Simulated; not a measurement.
## Born effective charge (magnitude) of rock-salt SrO: levels of theory against measurement

Reference value: 2.47 e (measured, temperature not stated, not corrected to a static lattice, magnitude, sources range from 2.34 to 2.47; as tabulated in Posternak et al. (1997), arXiv:cond-mat/9702086).

```
level (code)     value (e)  cell (Å³/atom)
---------------  ---------  --------------
LDA          2.47           16.23
PBE           ___           17.52
PBEsol       2.46           16.80
r²SCAN       2.41           17.17
```

Problem. Fill in the missing entries.

Solution. 
- PBE, value (e): 2.44

Differences against the reference: LDA 0.0 %, PBE -1.2 %, PBEsol -0.4 %, r²SCAN -2.4 %.

With a margin of 5.3 % (twice that across the reference) picked here for doubts on the reference and the settings, and for temperature and zero-point motion, these levels can't be ranked. Within 10 %: LDA, PBE, PBEsol, r²SCAN.

The reference has no zero-point or thermal correction, while the calculations are for a static lattice, so the differences are not the levels' errors alone.  Each level is taken at its own relaxed cell. Cutoffs differ between the levels. The program's density-functional and Hartree–Fock values are scalar-relativistic unless marked +SOC, with PAW data made under PBE.

Differences are worked out from the printed values.
